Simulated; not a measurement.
# Cyclopentanone (C5H8O): single points with varied inputs, part 2 of 2

Gaussian basis; the settings change from run to run. The steps go on from the part before.

**7. B3LYP/def2-mTZVP**

Options: D3(BJ) with three-body dispersion.

in.yaml reads:

```yaml
crystal:
  periodic: [false, false, false]
  atoms:
    - {symbol: O, position_ang: [0.030786, -2.487588, 0.570428]}
    - {symbol: C, position_ang: [0.016030, -1.317172, 0.302629]}
    - {symbol: C, position_ang: [0.667465, -0.209685, 1.114413]}
    - {symbol: C, position_ang: [0.621295, 1.016499, 0.210788]}
    - {symbol: C, position_ang: [-0.647679, 0.808847, -0.624378]}
    - {symbol: C, position_ang: [-0.657113, -0.688665, -0.906349]}
    - {symbol: H, position_ang: [0.046442, -0.065638, 2.006985]}
    - {symbol: H, position_ang: [1.657755, -0.509590, 1.458817]}
    - {symbol: H, position_ang: [0.616437, 1.958838, 0.760199]}
    - {symbol: H, position_ang: [1.496571, 1.027536, -0.446713]}
    - {symbol: H, position_ang: [-1.526812, 1.081554, -0.031671]}
    - {symbol: H, position_ang: [-0.663696, 1.419376, -1.528190]}
    - {symbol: H, position_ang: [-0.033452, -0.930148, -1.775767]}
    - {symbol: H, position_ang: [-1.637129, -1.133465, -1.082188]}
basis:
  gaussian: {orbitals: def2-mTZVP}
hamiltonian: {xc: {name: B3LYP}, dispersion: d3bjatm}
```

Run with:

```sh
$ dft run in.yaml --threads 4 --pin off --events-out ev --progress --plain --max-ram 10444MiB
```

Standard output, cut to the lines that bear on the results:

```text
Functional definition: B3LYP
  name "B3LYP"
  cite "Stephens, Devlin, Chabalowski & Frisch, J. Phys. Chem. 98, 11623 (1994) doi:10.1021/j100096a001"
  cite "Becke, Phys. Rev. A 38, 3098 (1988) doi:10.1103/PhysRevA.38.3098"
  cite "Lee, Yang & Parr, Phys. Rev. B 37, 785 (1988) doi:10.1103/PhysRevB.37.785"
  cite "Vosko, Wilk & Nusair, Can. J. Phys. 58, 1200 (1980) doi:10.1139/p80-159"
[...]
1424 factors; their error is unknown
[...]
mean field -7365.00263227 eV, -270.6588545580 hartree, gradient 2.8e-5 eV, S^2 0.000000; 0 other end points of the search recorded, 0 dependent functions left out
reference -7365.00292049 eV, -270.6588651495 hartree; 23, 23 occupied and 120, 120 virtual orbitals, 1424 factors
Total energy: -7365.53148556 eV, -270.6782895578 hartree
```

Run time: 1.4 s. Hardware: 4 threads of Arm Neoverse V1, shared host; peak memory 0.26 GiB.

**8. wB97M-V/6-31G**

This run has charge -1, multiplicity 2, a grid of angular degree 47.

Changes to in.yaml since step 7:

```diff
@@ -18,3 +18,6 @@
 basis:
-  gaussian: {orbitals: def2-mTZVP}
-hamiltonian: {xc: {name: B3LYP}, dispersion: d3bjatm}
+  gaussian: {orbitals: 6-31G, final_grid: {core_spheres: 20, valence_spheres: 16, degree: 47}}
+total_charge: -1
+magnetization: {spin_polarized: true, initial_magnetization: 1}
+hamiltonian: {xc: {name: wB97M-V}}
+output: {forces: true}
```

Launched as before.

Standard output:

```text
Functional definition: wB97M-V
  name "wB97M-V"
  cite "Mardirossian & Head-Gordon, J. Chem. Phys. 144, 214110 (2016) doi:10.1063/1.4952647"
  cite "Becke, J. Chem. Phys. 107, 8554 (1997) doi:10.1063/1.475007"
  cite "Vydrov & Van Voorhis, J. Chem. Phys. 133, 244103 (2010) doi:10.1063/1.3521275"
  # Of w^i u^j: cxij and so on, Table III.
  parameter omega = 0.3/bohr
  parameter cx = 0.15
  parameter cx01 = 1.007
  parameter cx10 = 0.259
  parameter css00 = 0.443
  parameter css04 = -1.437
  parameter css10 = -4.535
  parameter css20 = -3.390
  parameter css43 = 4.278
  parameter cos00 = 1.000
  parameter cos10 = 1.358
  parameter cos20 = 2.924
  parameter cos21 = -8.812
  parameter cos60 = -1.390
  parameter cos61 = 9.142
  parameter b = 6.0
  parameter c = 0.01
  gx(w, u) = 1 - cx + cx01*u + cx10*w
  gss(w, u) = css00 + css04*u^4 + css10*w + css20*w^2 + css43*w^4*u^3
  gos(w, u) = cos00 + cos10*w + (cos20 + cos21*u)*w^2 + (cos60 + cos61*u)*w^6
  exchange = spin_sum(e_x_unif_sr(omega)*gx(b97_w, b97_u_x)) + cx*exact_x_sr(omega) + exact_x_lr(omega)
  correlation = spin_sum(e_c_pw_mod_same_spin*gss(b97_w, b97_u_same))
      + integral(e_c_pw_mod_opposite_spin*gos(b97_w_opposite, b97_u_opposite)) + vv10(b, c)
967 factors; integrals over basis functions are off by at most 1.8e-4 eV
331 factors; integrals over basis functions are off by at most 3.4e-6 eV
mean field evaluation 1: about -7352.0831 eV, gradient 2.5e1 eV
mean field evaluation 2: about -7352.1754 eV, gradient 2.8e1 eV
mean field evaluation 4: about -7354.7583 eV, gradient 1.4e0 eV
mean field evaluation 8: about -7354.9681 eV, gradient 4.0e-2 eV
mean field evaluation 16: about -7354.9682 eV, gradient 2.4e-4 eV
mean field -7354.96815027 eV, -270.2900941458 hartree, gradient 2.8e-5 eV, S^2 0.752731; 0 other end points of the search recorded, 0 dependent functions left out
the calculation of the forces begins
reference -7354.96817923 eV, -270.2900952101 hartree; 24, 23 occupied and 46, 47 virtual orbitals, 967 factors
Total energy: -7354.96817923 eV, -270.2900952101 hartree
Atom 0 at     0.030786    -2.487588     0.570428 Å, force     0.109027    -8.569475     1.960760 eV/Å
Atom 1 at     0.016030    -1.317172     0.302629 Å, force    -0.106575     8.210767    -1.877588 eV/Å
Atom 2 at     0.667465    -0.209685     1.114413 Å, force    -0.683229    -0.546413    -0.238875 eV/Å
Atom 3 at     0.621295     1.016499     0.210788 Å, force     0.237480    -0.072011     0.153928 eV/Å
Atom 4 at    -0.647679     0.808847    -0.624378 Å, force    -0.235449    -0.137353    -0.106623 eV/Å
Atom 5 at    -0.657113    -0.688665    -0.906349 Å, force     0.695363    -0.370461     0.448578 eV/Å
Atom 6 at     0.046442    -0.065638     2.006985 Å, force     0.024251     0.548967     0.951355 eV/Å
Atom 7 at     1.657755    -0.509590     1.458817 Å, force     0.581359     0.110955     0.164136 eV/Å
Atom 8 at     0.616437     1.958838     0.760199 Å, force    -0.036164     0.373238     0.147191 eV/Å
Atom 9 at     1.496571     1.027536    -0.446713 Å, force     0.167189     0.012146    -0.147461 eV/Å
Atom 10 at    -1.526812     1.081554    -0.031671 Å, force    -0.168014     0.070228     0.128250 eV/Å
Atom 11 at    -0.663696     1.419376    -1.528190 Å, force     0.027932     0.273689    -0.295104 eV/Å
Atom 12 at    -0.033452    -0.930148    -1.775767 Å, force    -0.031787     0.081838    -1.096503 eV/Å
Atom 13 at    -1.637129    -1.133465    -1.082188 Å, force    -0.581382     0.013884    -0.192044 eV/Å
Dipole moment:    -0.014009     1.082578    -0.247518 e Å
```

Run time: 7.5 s. Hardware: 4 threads of Arm Neoverse V1, shared host; peak memory 0.36 GiB.

Largest force 8.792 eV/Å, ⟨S²⟩ 0.753.

**9. HF/cc-pVTZ-DK**

This run has finite nuclei.

Changes to in.yaml since step 8:

```diff
@@ -18,6 +18,4 @@
 basis:
-  gaussian: {orbitals: 6-31G, final_grid: {core_spheres: 20, valence_spheres: 16, degree: 47}}
-total_charge: -1
-magnetization: {spin_polarized: true, initial_magnetization: 1}
-hamiltonian: {xc: {name: wB97M-V}}
+  gaussian: {orbitals: cc-pVTZ-DK, nuclear_model: gaussian}
+hamiltonian: {xc: {name: HF}}
 output: {forces: true}
```

Launched as before.

Standard output, cut to the lines that bear on the results:

```text
Functional definition: HF
  name "HF"
  cite "Fock, Z. Phys. 61, 126 (1930) doi:10.1007/BF01340294"
  parent pbe
[...]
1779 factors; their error is unknown
[...]
mean field -7322.15681684 eV, -269.0842998828 hartree, gradient 1.8e-5 eV, S^2 0.000000; 0 other end points of the search recorded, 0 dependent functions left out
[...]
reference -7322.15681684 eV, -269.0842998828 hartree; 23, 23 occupied and 269, 269 virtual orbitals, 1779 factors
Total energy: -7322.15681684 eV, -269.0842998828 hartree
Relativity: scalar
Atom 0 at     0.030786    -2.487588     0.570428 Å, force    -0.021412     1.666549    -0.381135 eV/Å
Atom 1 at     0.016030    -1.317172     0.302629 Å, force     0.020479    -1.472385     0.335749 eV/Å
Atom 2 at     0.667465    -0.209685     1.114413 Å, force     0.108487    -0.272232     0.566655 eV/Å
[...]
Atom 4 at    -0.647679     0.808847    -0.624378 Å, force    -0.324990     0.381115    -0.091022 eV/Å
Atom 5 at    -0.657113    -0.688665    -0.906349 Å, force    -0.098877    -0.493051    -0.390971 eV/Å
Atom 6 at     0.046442    -0.065638     2.006985 Å, force     0.192930    -0.034567    -0.281747 eV/Å
Atom 7 at     1.657755    -0.509590     1.458817 Å, force    -0.302303     0.124987    -0.133760 eV/Å
Atom 8 at     0.616437     1.958838     0.760199 Å, force     0.012848    -0.300048    -0.157701 eV/Å
Atom 9 at     1.496571     1.027536    -0.446713 Å, force    -0.253273     0.012113     0.191408 eV/Å
Atom 10 at    -1.526812     1.081554    -0.031671 Å, force     0.253951    -0.065583    -0.179180 eV/Å
Atom 11 at    -0.663696     1.419376    -1.528190 Å, force    -0.006078    -0.202106     0.272334 eV/Å
Atom 12 at    -0.033452    -0.930148    -1.775767 Å, force    -0.194169     0.085616     0.270070 eV/Å
Atom 13 at    -1.637129    -1.133465    -1.082188 Å, force     0.297802     0.178548     0.064860 eV/Å
Dipole moment:    -0.008894     0.706652    -0.161666 e Å
```

It took 4.8 s on 4 threads of Arm Neoverse V1, shared host; peak memory 1.1 GiB.

Largest force 1.710 eV/Å, dipole 3.48 D.

**10. revPBE/6-31++G****

This run has multiplicity 3, finite nuclei, D3(BJ) with three-body dispersion.

Changes to in.yaml since step 9:

```diff
@@ -18,4 +18,4 @@
 basis:
-  gaussian: {orbitals: cc-pVTZ-DK, nuclear_model: gaussian}
-hamiltonian: {xc: {name: HF}}
-output: {forces: true}
+  gaussian: {orbitals: "6-31++G**", nuclear_model: gaussian}
+magnetization: {spin_polarized: true, initial_magnetization: 2}
+hamiltonian: {xc: {name: revPBE}, dispersion: d3bjatm}
```

Launched as before.

Standard output:

```text
Functional definition: revPBE
  name "revPBE"
  cite "Zhang & Yang, Phys. Rev. Lett. 80, 890 (1998) doi:10.1103/PhysRevLett.80.890"
  cite "Perdew, Burke & Ernzerhof, Phys. Rev. Lett. 77, 3865 (1996) doi:10.1103/PhysRevLett.77.3865"
  parameter kappa = 1.245
  parameter beta = 0.06672455060314922
  exchange = pbe_x(kappa = kappa, mu = beta*pi^2/3)
  correlation = pbe_c(beta = beta)
1612 factors; their error is unknown
mean field evaluation 1: about -7338.8226 eV, gradient 6.0e1 eV
mean field evaluation 2: about -7264.0227 eV, gradient 1.3e2 eV
mean field evaluation 4: about -7355.6077 eV, gradient 2.2e1 eV
mean field evaluation 8: about -7357.4114 eV, gradient 1.9e-1 eV
mean field evaluation 16: about -7357.3095 eV, gradient 2.3e-3 eV
mean field evaluation 32: about -7356.5888 eV, gradient 2.8e0 eV
mean field -7357.30945551 eV, -270.3761355264 hartree, gradient 4.2e-5 eV, S^2 2.003314; 4 other end points of the search recorded, 0 dependent functions left out
reference -7357.30956894 eV, -270.3761396950 hartree; 24, 22 occupied and 138, 140 virtual orbitals, 1612 factors
Total energy: -7358.12566822 eV, -270.4061307904 hartree
```

Run time: 4.5 s. Hardware: 4 threads of Arm Neoverse V1, shared host; peak memory 0.34 GiB.

⟨S²⟩ 2.003.

**11. All runs side by side**

| level | charge | multiplicity | geometry | functions | energy (eV) | time |
| --- | --- | --- | --- | --- | --- | --- |
| RPA/def2-TZVPD | 0 | 1 | shaken | 297 | -7341.339 | 24 s |
| B3LYP/x2c-TZVPPall | 1 | 2 | relaxed, point charge | 298 | -7357.199 | 11 s |
| HSE06/cc-pVTZ-DK | 0 | 3 | scaled | 292 | -7343.086 | 11 s |
| HF/def2-mTZVPP | 0 | 1 | relaxed | 159 | -7318.563 | 1.7 s |
| PBE-QIDH/aug-pcseg-2 | 0 | 1 | shaken, point charge | 460 | -7345.299 | 44 s |
| B3LYP/def2-mTZVP | 0 | 1 | relaxed | 143 | -7365.531 | 1.4 s |
| wB97M-V/6-31G | -1 | 2 | relaxed | 70 | -7354.968 | 7.5 s |
| HF/cc-pVTZ-DK | 0 | 1 | relaxed | 292 | -7322.157 | 4.8 s |
| revPBE/6-31++G** | 0 | 3 | relaxed | 162 | -7358.126 | 4.5 s |

**12. Results**

This closing draws on all 2 parts.

| quantity | value |
| --- | --- |
| runs | 9 |
| quickest | B3LYP/def2-mTZVP, 1.4 s |
| slowest | PBE-QIDH/aug-pcseg-2, 44 s |
| spread of total energies, same state and geometry | 47.0 eV |
| dipole, same state and geometry | 3.48 to 3.56 D |

What this shows: PBE-QIDH/aug-pcseg-2 took 30 times as long as B3LYP/def2-mTZVP. The jobs differ in tasks and options as well as level. Total energies at one charge and spin differ by 47 eV between levels, so only differences within one level mean anything. At the PBE0-D4/def2-TZVP geometry and in the same state, runs without warnings or point charges leave forces up to 1.71 eV/Å (HF/cc-pVTZ-DK).
